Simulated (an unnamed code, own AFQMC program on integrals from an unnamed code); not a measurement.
# CHN (singlet): quantum Monte Carlo beside coupled cluster at distance N1–C2 = 1.163 Å, cc-pVDZ

Aim: compute CHN (singlet) with auxiliary-field quantum Monte Carlo on the same integrals as coupled cluster, and set the energies side by side.

Method: cc-pVDZ, frozen cores; program: unnamed code, Gaussian basis, and an in-house AFQMC program on its integrals; all values are calculated.

The runs, in order: PBE (unrestricted); r2SCAN (unrestricted); PBE0 (unrestricted); B3LYP (unrestricted); wB97M-V (unrestricted); B2PLYP (unrestricted); CCSD(T) on RHF; CCSDT(Q) on RHF; Phaseless AFQMC, CISD trial on RHF; Phaseless AFQMC, single-determinant trial on RHF; Free-projection AFQMC, CISD trial on RHF; Phaseless AFQMC, single-determinant trial on RHF; UHF.

5 further runs of the same task are left out: 5 that didn't finish.

## 1. The geometry

The geometry derives from a PBE0/def2-TZVP stationary point (not a proven minimum). One bond is set to the value named and the two fragments are kept rigid.

3 atoms, charge 0, spin multiplicity 1.

Atoms are counted from 1 here; the program's logs count them from 0.

Bond lengths: N1–C2 1.163 Å, N1–H3 0.997 Å. Angles: C2–N1–H3 180.0°.

As a file:

```xyz
3
charge 0, multiplicity 1
N     0.00000    0.00000    0.05549
C     0.00000    0.00000   -1.10797
H     0.00000    0.00000    1.05248
```

## 2. PBE (unrestricted)

The input, in.yaml:

```yaml
crystal:
  periodic: [false, false, false]
  atoms:
    - {symbol: N, position_ang: [0.000000, 0.000000, 0.055493]}
    - {symbol: C, position_ang: [0.000000, 0.000000, -1.107975]}
    - {symbol: H, position_ang: [0.000000, 0.000000, 1.052482]}
basis:
  gaussian: {orbitals: cc-pVDZ}
magnetization: {spin_polarized: true, initial_magnetization: 0}
hamiltonian: {xc: {name: PBE}}
output: {orbitals: {seedname: orbitals}}
```

Run with:

```console
> dft run in.yaml --threads 1 --pin off --events-out ev --progress --plain --max-ram 1382MiB
```

What it wrote:

```text
Functional definition: PBE
  name "PBE"
  cite "Perdew, Burke & Ernzerhof, Phys. Rev. Lett. 77, 3865 (1996) doi:10.1103/PhysRevLett.77.3865"
  parent pbe
  parameter kappa = 0.804
  parameter beta = 0.06672455060314922
  exchange = pbe_x(kappa = kappa, mu = beta*pi^2/3)
  correlation = pbe_c(beta = beta)
315 factors; integrals over basis functions are off by at most 1.0e-3 eV
mean field evaluation 1: about -2535.2560 eV, gradient 2.7e1 eV
mean field evaluation 2: about -2531.0006 eV, gradient 4.2e1 eV
mean field evaluation 4: about -2538.5039 eV, gradient 9.2e-1 eV
mean field evaluation 8: about -2538.5056 eV, gradient 1.9e-3 eV
mean field -2538.50564688 eV, -93.2883618618 hartree, gradient 3.4e-5 eV, S^2 0.000000; 0 other end points of the search recorded, 0 dependent functions left out
reference -2538.50566705 eV, -93.2883626032 hartree; 7, 7 occupied and 26, 26 virtual orbitals, 315 factors
Total energy: -2538.50566705 eV, -93.2883626032 hartree
```

Run time: 0.36 s. Hardware: 1 thread of Intel Xeon Platinum 8488C (Sapphire Rapids), shared host.

From the report: ⟨S²⟩ of the determinant 0.000 (pure singlet: 0.00).

## 3. r2SCAN (unrestricted)

Edit in.yaml of step 2 so:

```diff
@@ -9,3 +9,2 @@
 magnetization: {spin_polarized: true, initial_magnetization: 0}
-hamiltonian: {xc: {name: PBE}}
-output: {orbitals: {seedname: orbitals}}
+hamiltonian: {xc: {name: r2SCAN}}
```

Same command.

What it wrote:

```text
Functional definition: r2SCAN
  name "r2SCAN"
  cite "Furness, Kaplan, Ning, Perdew & Sun, J. Phys. Chem. Lett. 11, 8208 (2020) doi:10.1021/acs.jpclett.0c02405"
  cite "Furness, Kaplan, Ning, Perdew & Sun, J. Phys. Chem. Lett. 11, 9248 (2020) doi:10.1021/acs.jpclett.0c03077"
  parent r2scan
  parameter k0 = 0.174
  parameter k1 = 0.065
  parameter a1 = 4.9479
  exchange = r2scan_x(k0 = k0, k1 = k1, a1 = a1)
  correlation = r2scan_c
315 factors; integrals over basis functions are off by at most 1.0e-3 eV
mean field evaluation 1: about -2537.5516 eV, gradient 2.5e1 eV
mean field evaluation 2: about -2535.2352 eV, gradient 3.4e1 eV
mean field evaluation 4: about -2540.1498 eV, gradient 6.4e-1 eV
mean field evaluation 8: about -2540.1532 eV, gradient 1.8e-3 eV
mean field -2540.15322136 eV, -93.3489091074 hartree, gradient 7.6e-6 eV, S^2 0.000000; 0 other end points of the search recorded, 0 dependent functions left out
reference -2540.15322666 eV, -93.3489093019 hartree; 7, 7 occupied and 26, 26 virtual orbitals, 315 factors
Total energy: -2540.15322666 eV, -93.3489093019 hartree
```

Wall time 0.69 s (1 thread of Intel Xeon Platinum 8488C (Sapphire Rapids), shared host).

From the report: ⟨S²⟩ of the determinant 0.000 (pure singlet: 0.00).

## 4. PBE0 (unrestricted)

Edit in.yaml of step 3 so:

```diff
@@ -9,2 +9,3 @@
 magnetization: {spin_polarized: true, initial_magnetization: 0}
-hamiltonian: {xc: {name: r2SCAN}}
+hamiltonian: {xc: {name: PBE0}}
+output: {orbitals: {seedname: orbitals}}
```

Same command.

What it wrote:

```text
Functional definition: PBE0
  name "PBE0"
  cite "Adamo & Barone, J. Chem. Phys. 110, 6158 (1999) doi:10.1063/1.478522"
  cite "Perdew, Burke & Ernzerhof, Phys. Rev. Lett. 77, 3865 (1996) doi:10.1103/PhysRevLett.77.3865"
  parent pbe
  parameter a = 0.25
  parameter kappa = 0.804
  parameter beta = 0.06672455060314922
  exchange = (1 - a)*pbe_x(kappa = kappa, mu = beta*pi^2/3) + a*exact_x
  correlation = pbe_c(beta = beta)
315 factors; integrals over basis functions are off by at most 1.0e-3 eV
mean field evaluation 1: about -2536.5839 eV, gradient 2.2e1 eV
mean field evaluation 2: about -2535.9117 eV, gradient 2.6e1 eV
mean field evaluation 4: about -2538.5981 eV, gradient 3.6e-1 eV
mean field evaluation 8: about -2538.5968 eV, gradient 1.0e-3 eV
mean field -2538.59684100 eV, -93.2917131839 hartree, gradient 9.3e-6 eV, S^2 0.000000; 0 other end points of the search recorded, 0 dependent functions left out
reference -2538.59685526 eV, -93.2917137079 hartree; 7, 7 occupied and 26, 26 virtual orbitals, 315 factors
Total energy: -2538.59685526 eV, -93.2917137079 hartree
```

It took 0.36 s on 1 thread of Intel Xeon Platinum 8488C (Sapphire Rapids), shared host.

From the report: ⟨S²⟩ of the determinant 0.000 (pure singlet: 0.00).

## 5. B3LYP (unrestricted)

Edit in.yaml of step 4 so:

```diff
@@ -9,3 +9,2 @@
 magnetization: {spin_polarized: true, initial_magnetization: 0}
-hamiltonian: {xc: {name: PBE0}}
-output: {orbitals: {seedname: orbitals}}
+hamiltonian: {xc: {name: B3LYP}}
```

Same command.

What it wrote, cut to the lines that bear on the results:

```text
Functional definition: B3LYP
  name "B3LYP"
  cite "Stephens, Devlin, Chabalowski & Frisch, J. Phys. Chem. 98, 11623 (1994) doi:10.1021/j100096a001"
  cite "Becke, Phys. Rev. A 38, 3098 (1988) doi:10.1103/PhysRevA.38.3098"
  cite "Lee, Yang & Parr, Phys. Rev. B 37, 785 (1988) doi:10.1103/PhysRevB.37.785"
  cite "Vosko, Wilk & Nusair, Can. J. Phys. 58, 1200 (1980) doi:10.1139/p80-159"
[...]
315 factors; integrals over basis functions are off by at most 1.0e-3 eV
[...]
mean field -2541.69948835 eV, -93.4057333710 hartree, gradient 8.2e-5 eV, S^2 0.000000; 0 other end points of the search recorded, 0 dependent functions left out
reference -2541.69963960 eV, -93.4057389295 hartree; 7, 7 occupied and 26, 26 virtual orbitals, 315 factors
Total energy: -2541.69963960 eV, -93.4057389295 hartree
```

Run time: 0.36 s. Hardware: 1 thread of Intel Xeon Platinum 8488C (Sapphire Rapids), shared host.

From the report: ⟨S²⟩ of the determinant 0.000 (pure singlet: 0.00).

## 6. wB97M-V (unrestricted)

Edit in.yaml of step 5 so:

```diff
@@ -9,2 +9,3 @@
 magnetization: {spin_polarized: true, initial_magnetization: 0}
-hamiltonian: {xc: {name: B3LYP}}
+hamiltonian: {xc: {name: wB97M-V}}
+output: {orbitals: {seedname: orbitals}}
```

Same command.

What it wrote, cut to the lines that bear on the results:

```text
Functional definition: wB97M-V
  name "wB97M-V"
  cite "Mardirossian & Head-Gordon, J. Chem. Phys. 144, 214110 (2016) doi:10.1063/1.4952647"
  cite "Becke, J. Chem. Phys. 107, 8554 (1997) doi:10.1063/1.475007"
  cite "Vydrov & Van Voorhis, J. Chem. Phys. 133, 244103 (2010) doi:10.1063/1.3521275"
  # Of w^i u^j: cxij and so on, Table III.
[...]
  gx(w, u) = 1 - cx + cx01*u + cx10*w
  gss(w, u) = css00 + css04*u^4 + css10*w + css20*w^2 + css43*w^4*u^3
  gos(w, u) = cos00 + cos10*w + (cos20 + cos21*u)*w^2 + (cos60 + cos61*u)*w^6
[...]
      + integral(e_c_pw_mod_opposite_spin*gos(b97_w_opposite, b97_u_opposite)) + vv10(b, c)
315 factors; integrals over basis functions are off by at most 1.0e-3 eV
89 factors; integrals over basis functions are off by at most 5.2e-5 eV
[...]
mean field -2540.94770611 eV, -93.3781058832 hartree, gradient 3.3e-5 eV, S^2 0.000000; 0 other end points of the search recorded, 0 dependent functions left out
reference -2540.94772689 eV, -93.3781066470 hartree; 7, 7 occupied and 26, 26 virtual orbitals, 315 factors
Total energy: -2540.94772689 eV, -93.3781066470 hartree
```

It took 1.1 s on 1 thread of Intel Xeon Platinum 8488C (Sapphire Rapids), shared host.

From the report: ⟨S²⟩ of the determinant 0.000 (pure singlet: 0.00).

## 7. B2PLYP (unrestricted)

Edit in.yaml of step 6 so:

```diff
@@ -9,3 +9,3 @@
 magnetization: {spin_polarized: true, initial_magnetization: 0}
-hamiltonian: {xc: {name: wB97M-V}}
-output: {orbitals: {seedname: orbitals}}
+hamiltonian: {xc: {name: B2PLYP}}
+correlation: {electrons: outside_noble_gas}
```

Same command.

What it wrote, cut to the lines that bear on the results:

```text
Functional definition: B2PLYP
  name "B2PLYP"
  cite "Grimme, J. Chem. Phys. 124, 034108 (2006) doi:10.1063/1.2148954"
  cite "Becke, Phys. Rev. A 38, 3098 (1988) doi:10.1103/PhysRevA.38.3098"
  cite "Lee, Yang & Parr, Phys. Rev. B 37, 785 (1988) doi:10.1103/PhysRevB.37.785"
[...]
315 factors; integrals over basis functions are off by at most 1.0e-3 eV
[...]
mean field -2536.77784324 eV, -93.2248662493 hartree, gradient 1.3e-6 eV, S^2 0.000000; 0 other end points of the search recorded, 0 dependent functions left out
2 core orbitals not correlated: weight in the atoms' cores, before any rotation towards them, 1.000 or more for the frozen orbitals, at most 0.000 for the correlated occupied ones
reference -2536.77793574 eV, -93.2248696487 hartree; 5, 5 occupied and 26, 26 virtual orbitals, 315 factors
second order -9.24403138 eV of doubles, -0.00000000 eV of singles
Total energy: -2539.27382422 eV, -93.3165918583 hartree
```

Wall time 0.42 s (1 thread of Intel Xeon Platinum 8488C (Sapphire Rapids), shared host).

From the report: ⟨S²⟩ of the determinant 0.000 (pure singlet: 0.00).

## 8. CCSD(T) on RHF

Edit in.yaml of step 7 so:

```diff
@@ -8,4 +8,3 @@
   gaussian: {orbitals: cc-pVDZ}
-magnetization: {spin_polarized: true, initial_magnetization: 0}
-hamiltonian: {xc: {name: B2PLYP}}
-correlation: {electrons: outside_noble_gas}
+magnetization: {spin_polarized: false}
+correlation: {method: ccsd_t, electrons: outside_noble_gas, hamiltonian_folder: ham}
```

Launched as before.

What it wrote, cut to the lines that bear on the results:

```text
Functional definition: HF
  name "HF"
  cite "Fock, Z. Phys. 61, 126 (1930) doi:10.1007/BF01340294"
  parent pbe
[...]
315 factors; integrals over basis functions are off by at most 1.0e-3 eV
[...]
mean field -2527.01919155 eV, -92.8662424143 hartree, gradient 2.0e-6 eV, S^2 0.000000; 0 other end points of the search recorded, 0 dependent functions left out
2 core orbitals not correlated: weight in the atoms' cores, before any rotation towards them, 1.000 or more for the frozen orbitals, at most 0.000 for the correlated occupied ones
reference -2527.01919155 eV, -92.8662424143 hartree; 5, 5 occupied and 26, 26 virtual orbitals, 315 factors
second order -7.36866258 eV of doubles, -0.00000000 eV of singles
cycle   1  -7.43813223 eV  change   -6.9e-2 eV  update   7.9e-2
[...]
cycle  10  -7.75859838 eV  change   -6.2e-7 eV  update   2.1e-6
perturbative correction -0.30637947 eV, -0.0112592378 hartree
Total energy: -2535.08416940 eV, -93.1626248836 hartree
```

Wall time 0.24 s (1 thread of Intel Xeon Platinum 8488C (Sapphire Rapids), shared host).

From the report: correlation -8.0650 eV; T1 0.017; largest double amplitude 0.08.

This run also writes the integrals to the folder ham.

## 9. CCSDT(Q) on RHF

Edit in.yaml of step 8 so:

```diff
@@ -9,2 +9,2 @@
 magnetization: {spin_polarized: false}
-correlation: {method: ccsd_t, electrons: outside_noble_gas, hamiltonian_folder: ham}
+correlation: {method: ccsdt_q, electrons: outside_noble_gas}
```

Same command.

What it wrote, cut to the lines that bear on the results:

```text
Functional definition: HF
  name "HF"
  cite "Fock, Z. Phys. 61, 126 (1930) doi:10.1007/BF01340294"
  parent pbe
[...]
576 factors; integrals over basis functions are off by at most 2.4e-7 eV
[...]
mean field -2527.01921691 eV, -92.8662433464 hartree, gradient 2.0e-6 eV, S^2 0.000000; 0 other end points of the search recorded, 0 dependent functions left out
2 core orbitals not correlated: weight in the atoms' cores, before any rotation towards them, 1.000 or more for the frozen orbitals, at most 0.000 for the correlated occupied ones
reference -2527.01921691 eV, -92.8662433464 hartree; 5, 5 occupied and 26, 26 virtual orbitals, 576 factors
second order -7.36867483 eV of doubles, -0.00000000 eV of singles
cycle   1  -7.43813187 eV  change   -6.9e-2 eV  update   9.3e-2
[...]
cycle  14  -8.07816410 eV  change    1.1e-9 eV  update   3.5e-7
perturbative correction -0.02590714 eV, -0.0009520699 hartree
Total energy: -2535.12328816 eV, -93.1640624715 hartree
```

It took 1.6 s on 1 thread of Intel Xeon Platinum 8488C (Sapphire Rapids), shared host.

From the report: correlation -8.1041 eV; T1 0.016; largest double amplitude 0.09.

(Part 1 of 2 ends here.)
